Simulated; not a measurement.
**Rock-salt SrSe**

All values below come from PBE-D3(BJ) (PAW).

Numerical settings: plane-wave cutoff 520 eV, 10×10×10 k mesh, Fermi–Dirac smearing 0.01 eV, scalar-relativistic PAW data made under PBE.

Cell: relaxed at this level.

For rock-salt SrSe, the equilibrium volume per atom is 29.95 Å³/atom, the bulk modulus B0 is 45.0 GPa and the equilibrium lattice constant a comes out as 6.211 Å. The band gap is 2.17 eV and the smallest direct gap on the k points sampled is 2.74 eV. The Γ–Γ gap comes out as 3.07 eV and the pressure derivative B′ of the bulk modulus is 4.3.

Measured, for comparison: equilibrium volume per atom 30.28 Å³/atom, lattice constant a 6.234 Å (room temperature, not corrected to a static lattice; as tabulated in Lucero et al. (2012), arXiv:1111.4515). Computed (rounded) less measured: equilibrium volume per atom -1.1 %, lattice constant a -0.4 %. A static lattice is as a rule a little smaller and stiffer than an uncorrected measurement, which narrows the difference in the equilibrium volume per atom, lattice constant a and would widen misses of the other sign.

Spin–orbit coupling is not included.

Static lattice: no zero-point or thermal effects.
